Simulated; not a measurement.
**Question.** W (bcc (W type), Im-3m) is relaxed with DFT-PBE with PAW potentials. What lattice parameters of the conventional cell result?

**Answer.** a = 3.184 Å.

Measured, for comparison: a (Å) 3.160 [static lattice; 0 K; as given in Daniel Mejia-Rodriguez, S. B. Trickey, Physical review. B. (2018), arXiv:1807.09216] against 3.184. The calculation is for a static lattice.

Symmetry was held in the PBE relaxation. The run is not spin-polarised. Spin–orbit coupling is left out wherever it is not named.

Potentials: the earlier of the program's two PAW sets.
